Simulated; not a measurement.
# CH₂ (triplet): correlated methods under varied settings

Aim: run CH₂ (triplet) at one geometry under a spread of methods, basis sets, frozen cores, active spaces and options, and see what each costs and gives.

Method: the settings change from run to run; program: unnamed code, Gaussian basis.

## (1) The geometry

The geometry is a PBE0/def2-TZVP stationary point (not a proven minimum) of the parent state, kept for this charge and spin.

3 atoms, charge 0, spin multiplicity 3.

Atoms are counted from 1 here; the program's logs count them from 0.

Bond lengths: C1–H2 1.113 Å, C1–H3 1.113 Å. Angles: H2–C1–H3 101.6°.

## (2) CCSD on ROHF/x2c-TZVPPall

File in.yaml:

```yaml
crystal:
  periodic: [false, false, false]
  atoms:
    - {symbol: C, position_ang: [0.000000, -0.101062, 0.000000]}
    - {symbol: H, position_ang: [0.000000, 0.602132, -0.862093]}
    - {symbol: H, position_ang: [0.000000, 0.602132, 0.862093]}
basis:
  gaussian: {orbitals: x2c-TZVPPall, fitting: {mean_field: def2-universal-jkfit}}
magnetization: {spin_polarized: false, initial_magnetization: 2}
correlation: {method: ccsd, electrons: all, diis_vectors: 4}
scf: {lower_state_search: off}
```

Started as:

```sh
$ dft run in.yaml --threads 1 --pin off --events-out ev --progress --plain --max-ram 2393MiB
```

Log:

```text
Functional definition: HF
  name "HF"
  cite "Fock, Z. Phys. 61, 126 (1930) doi:10.1007/BF01340294"
  parent pbe
  exchange = exact_x
  correlation = 0
these checks for a lower state are left out or cut short: stability, starts, cluster_reference, orbital_swaps, neighbouring_geometries, increment
111 factors; integrals over basis functions are off by at most 9.7e-1 eV
mean field evaluation 1: about -1058.5897 eV, gradient 9.8e0 eV
mean field evaluation 2: about -1059.2596 eV, gradient 3.1e0 eV
mean field evaluation 4: about -1059.3605 eV, gradient 2.3e-1 eV
mean field -1059.36090807 eV, -38.9307953108 hartree, gradient 3.0e-6 eV, S^2 2.000000; 0 other end points of the search recorded, 0 dependent functions left out
reference -1059.36090807 eV, -38.9307953108 hartree; 5, 3 occupied and 54, 56 virtual orbitals, 111 factors
second order -3.72160854 eV of doubles, -0.06413567 eV of singles
cycle   1  -4.20557552 eV  change   -4.2e-1 eV  update   4.0e-2
cycle   2  -4.33689947 eV  change   -1.3e-1 eV  update   1.5e-2
cycle   3  -4.34548368 eV  change   -8.6e-3 eV  update   4.6e-3
cycle   4  -4.34542195 eV  change    6.2e-5 eV  update   1.6e-3
cycle   5  -4.34575110 eV  change   -3.3e-4 eV  update   5.7e-4
cycle   6  -4.34589396 eV  change   -1.4e-4 eV  update   1.6e-4
cycle   7  -4.34591725 eV  change   -2.3e-5 eV  update   6.2e-5
cycle   8  -4.34590516 eV  change    1.2e-5 eV  update   1.9e-5
cycle   9  -4.34589391 eV  change    1.1e-5 eV  update   8.3e-6
cycle  10  -4.34589154 eV  change    2.4e-6 eV  update   3.0e-6
Total energy: -1063.70679961 eV, -39.0905038791 hartree
Relativity: scalar
Checks for a lower state left out: stability, starts, cluster_reference, orbital_swaps, neighbouring_geometries, increment
```

It took 0.54 s on 1 thread of Intel Xeon Platinum 8375C at 2.90GHz, shared host.

From the report: correlation -4.3459 eV; T1 0.016; largest double amplitude 0.04.

## (3) CCSDT(Q)/B on UHF/6-31++G**

File in.yaml:

```yaml
crystal:
  periodic: [false, false, false]
  atoms:
    - {symbol: C, position_ang: [0.000000, -0.101062, 0.000000]}
    - {symbol: H, position_ang: [0.000000, 0.602132, -0.862093]}
    - {symbol: H, position_ang: [0.000000, 0.602132, 0.862093]}
basis:
  gaussian: {orbitals: "6-31++G**"}
magnetization: {spin_polarized: true, initial_magnetization: 2}
correlation: {method: ccsdt_q_b, electrons: outside_noble_gas}
accuracy: high
scf: {lower_state_search: full}
```

Same command.

Log, cut to the lines that bear on the results:

```text
Functional definition: HF
  name "HF"
  cite "Fock, Z. Phys. 61, 126 (1930) doi:10.1007/BF01340294"
  parent pbe
[...]
585 factors; integrals over basis functions are off by at most 3.2e-9 eV
[...]
mean field -1058.76784277 eV, -38.9090005632 hartree, gradient 1.9e-8 eV, S^2 2.012524; 2 other end points of the search recorded, 0 dependent functions left out
1 core orbitals not correlated: weight in the atoms' cores, before any rotation towards them, 1.000 or more for the frozen orbitals, at most 0.000 for the correlated occupied ones
reference -1058.76784277 eV, -38.9090005632 hartree; 4, 2 occupied and 26, 28 virtual orbitals, 585 factors
second order -2.60454516 eV of doubles, -0.00000000 eV of singles
cycle   1  -2.97521307 eV  change   -3.7e-1 eV  update   4.1e-2
[...]
cycle  21  -3.17738141 eV  change   4.6e-11 eV  update  6.1e-10
perturbative correction -0.00166350 eV, -0.0000611324 hartree
Total energy: -1061.94688768 eV, -39.0258283087 hartree
```

Run time: 3.9 s. Hardware: 1 thread of Intel Xeon Platinum 8375C at 2.90GHz, shared host.

From the report: ⟨S²⟩ of the determinant 2.013 (pure triplet: 2.00); correlation -3.1790 eV; T1 0.011; largest double amplitude 0.05.

## (4) CASSCF(6,5)/cc-pVDZ

File in.yaml:

```yaml
crystal:
  periodic: [false, false, false]
  atoms:
    - {symbol: C, position_ang: [0.000000, -0.101062, 0.000000]}
    - {symbol: H, position_ang: [0.000000, 0.602132, -0.862093]}
    - {symbol: H, position_ang: [0.000000, 0.602132, 0.862093]}
basis:
  gaussian: {orbitals: cc-pVDZ}
magnetization: {spin_polarized: false, initial_magnetization: 2}
correlation: {active_space: {window: {electrons: 6, orbitals: 5}}}
scf: {lower_state_search: light}
output: {forces: true}
```

The command is unchanged.

Log, cut to the lines that bear on the results:

```text
Functional definition: HF
  name "HF"
  cite "Fock, Z. Phys. 61, 126 (1930) doi:10.1007/BF01340294"
  parent pbe
[...]
221 factors; integrals over basis functions are off by at most 5.7e-4 eV
[...]
mean field -1058.66511448 eV, -38.9052253682 hartree, gradient 9.8e-7 eV, S^2 2.000000; 0 other end points of the search recorded, 0 dependent functions left out
reference -1058.66511448 eV, -38.9052253682 hartree; 5, 3 occupied and 19, 21 virtual orbitals, 221 factors
state -1059.18271582 eV, -38.9242468665 hartree
[...]
WARN: the results are in doubt because the forces break the atoms' symmetry
Total energy: -1059.18271582 eV, -38.9242468665 hartree
Atom 0 at     0.000000    -0.101062     0.000000 Å, force     0.000000     2.973872    -0.639446 eV/Å
Atom 1 at     0.000000     0.602132    -0.862093 Å, force    -0.000000    -1.747728    -0.454563 eV/Å
Atom 2 at     0.000000     0.602132     0.862093 Å, force    -0.000000    -1.226144     1.094009 eV/Å
Dipole moment:     0.000000     0.133075    -0.000658 e Å
In doubt: the forces break the atoms' symmetry
```

Run time: 0.24 s. Hardware: 1 thread of Intel Xeon Platinum 8375C at 2.90GHz, shared host.

From the report: 100 determinants; active occupations 2.00, 1.98, 1.00, 1.00, 0.02. Mind the lines of doubt at the end of the log.

## (5) CASSCF(6,4)/6-31++G**

File in.yaml:

```yaml
crystal:
  periodic: [false, false, false]
  atoms:
    - {symbol: C, position_ang: [0.000000, -0.101062, 0.000000]}
    - {symbol: H, position_ang: [0.000000, 0.602132, -0.862093]}
    - {symbol: H, position_ang: [0.000000, 0.602132, 0.862093]}
basis:
  gaussian: {orbitals: "6-31++G**"}
magnetization: {spin_polarized: false, initial_magnetization: 2}
correlation: {active_space: {window: {electrons: 6, orbitals: 4}}}
accuracy: high
```

The command is unchanged.

Log:

```text
Functional definition: HF
  name "HF"
  cite "Fock, Z. Phys. 61, 126 (1930) doi:10.1007/BF01340294"
  parent pbe
  exchange = exact_x
  correlation = 0
585 factors; integrals over basis functions are off by at most 3.2e-9 eV
mean field evaluation 1: about -1057.8854 eV, gradient 1.0e1 eV
mean field evaluation 2: about -1057.8856 eV, gradient 1.0e1 eV
mean field evaluation 4: about -1058.6592 eV, gradient 6.6e-1 eV
mean field evaluation 8: about -1058.6659 eV, gradient 1.3e-4 eV
mean field -1058.66590859 eV, -38.9052545510 hartree, gradient 1.6e-8 eV, S^2 2.000000; 0 other end points of the search recorded, 0 dependent functions left out
reference -1058.66590859 eV, -38.9052545510 hartree; 5, 3 occupied and 26, 28 virtual orbitals, 585 factors
state -1058.66590859 eV, -38.9052545510 hartree
Total energy: -1058.66590859 eV, -38.9052545510 hartree
```

Run time: 0.36 s. Hardware: 1 thread of Intel Xeon Platinum 8375C at 2.90GHz, shared host.

From the report: 16 determinants; active occupations 2.00, 2.00, 1.00, 1.00. With so small a space the active step adds no correlation: the energy is the mean field's.

## (6) CCSDT/def2-SVPD

File in.yaml:

```yaml
crystal:
  periodic: [false, false, false]
  atoms:
    - {symbol: C, position_ang: [0.000000, -0.101062, 0.000000]}
    - {symbol: H, position_ang: [0.000000, 0.602132, -0.862093]}
    - {symbol: H, position_ang: [0.000000, 0.602132, 0.862093]}
basis:
  gaussian: {orbitals: def2-SVPD}
magnetization: {spin_polarized: true, initial_magnetization: 2}
hamiltonian: {xc: {name: B3LYP}}
correlation: {method: ccsdt, electrons: all}
output: {forces: true}
```

Same command.

Log, cut to the lines that bear on the results:

```text
Functional definition: B3LYP
  name "B3LYP"
  cite "Stephens, Devlin, Chabalowski & Frisch, J. Phys. Chem. 98, 11623 (1994) doi:10.1021/j100096a001"
  cite "Becke, Phys. Rev. A 38, 3098 (1988) doi:10.1103/PhysRevA.38.3098"
  cite "Lee, Yang & Parr, Phys. Rev. B 37, 785 (1988) doi:10.1103/PhysRevB.37.785"
  cite "Vosko, Wilk & Nusair, Can. J. Phys. 58, 1200 (1980) doi:10.1139/p80-159"
[...]
600 factors; integrals over basis functions are off by at most 2.6e-7 eV
[...]
mean field -1064.17198975 eV, -39.1075993018 hartree, gradient 7.8e-7 eV, S^2 2.003984; 0 other end points of the search recorded, 0 dependent functions left out
reference -1057.76845076 eV, -38.8722735841 hartree; 5, 3 occupied and 31, 33 virtual orbitals, 600 factors
second order -2.85194669 eV of doubles, -0.10216802 eV of singles
cycle   1  -3.31054444 eV  change   -3.6e-1 eV  update   4.0e-2
[...]
cycle  13  -3.51010058 eV  change   -4.7e-7 eV  update   4.6e-7
[...]
Total energy: -1061.27855133 eV, -39.0012674011 hartree
Atom 0 at     0.000000    -0.101062     0.000000 Å, force    -0.000000     2.893896    -0.000000 eV/Å
Atom 1 at     0.000000     0.602132    -0.862093 Å, force     0.000000    -1.446948    -0.783938 eV/Å
Atom 2 at     0.000000     0.602132     0.862093 Å, force    -0.000000    -1.446948     0.783938 eV/Å
Dipole moment:    -0.000000     0.135770    -0.000000 e Å
```

Run time: 28 s. Hardware: 1 thread of Intel Xeon Platinum 8375C at 2.90GHz, shared host; peak memory 0.55 GiB.

From the report: ⟨S²⟩ of the determinant 2.004 (pure triplet: 2.00); correlation -3.5101 eV; T1 0.011; largest double amplitude 0.03. The orbitals are Kohn-Sham ones, so correlation energy and T1 don't compare with those on Hartree-Fock orbitals.

## (7) All runs side by side

 † marks a result that the program doubts.

```csv
level,correlated,functions,energy (eV),time
CCSD on ROHF/x2c-TZVPPall,all,59,-1063.7068,0.54 s
CCSDT(Q)/B on UHF/6-31++G**,outside noble gas,31,-1061.9469,3.9 s
"CASSCF(6,5)/cc-pVDZ †",,24,-1059.1827,0.24 s
"CASSCF(6,4)/6-31++G**",,31,-1058.6659,0.36 s
CCSDT/def2-SVPD (on B3LYP orbitals),all,36,-1061.2786,28 s
```

## (8) Summary of results

| quantity | value |
| --- | --- |
| runs | 5 |
| quickest | CASSCF(6,5)/cc-pVDZ †, 0.24 s |
| slowest | CCSDT/def2-SVPD (on B3LYP orbitals), 28 s |

Total energies in different bases or with other cores can't be set against each other. CCSDT/def2-SVPD (on B3LYP orbitals) took 115 times as long as CASSCF(6,5)/cc-pVDZ †.
